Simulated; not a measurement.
Data sheet: SrTe (DFT)

SrTe:
```xyz
2
Lattice="0.0000 3.3481 3.3481 3.3481 0.0000 3.3481 3.3481 3.3481 0.0000" Properties=species:S:1:pos:R:3 pbc="T T T"
Sr     0.0000     0.0000     0.0000
Te     3.3481     3.3481     3.3481
```

Space group Fm-3m (No. 225), rock salt; conventional cell a = b = c = 6.6963 Å, α = β = γ = 90.00°.

Method: plane-wave PAW HSE06. The cell and atoms are relaxed at this level. Other levels are named where they apply.

Cell and energy:

* **Volume per atom**: 37.53 Å³
* **Density**: 4.76 g/cm³

Electronic structure:

- Band gap = 2.48 eV (indirect)
- Valence-band maximum = at Γ
- Conduction-band minimum = at X (3 equivalent valleys)
- Smallest direct gap on the standard path = 3.29 eV

Mechanics:

- Bulk modulus (Birch–Murnaghan fit): 34.3 GPa
- Pressure derivative B′: 4.2

Charges:

- Bader charges = Sr +1.49, Te -1.49 e

Measured values beside these (the calculation is for a static lattice, so differences also hold thermal and zero-point effects unless the basis says static lattice):

| quantity | measured | HSE06 | basis and source |
|---|---|---|---|
| a (Å) | 6.659 | 6.696 | temperature not stated; as given in S. C. Rakesh Roshan, N. Yedukondalu, Rajmohan Muthaiah et al., ACS Applied Energy Materials (2021), arXiv:2110.13857 |
| B₀ (GPa) | 39.5 | 34.3 | temperature not stated; as given in S. C. Rakesh Roshan, N. Yedukondalu, Rajmohan Muthaiah et al., ACS Applied Energy Materials (2021), arXiv:2110.13857 |

The cell was relaxed with HSE06 under the symmetry of its start. The hybrid was solved on a coarse mesh, the path and, where they were found, the r²SCAN edge points; its band edges are the extreme levels among these. Scalar-relativistic: spin–orbit coupling is off unless named, which matters more the heavier the elements.

Potentials: the later of the program's two PAW sets.
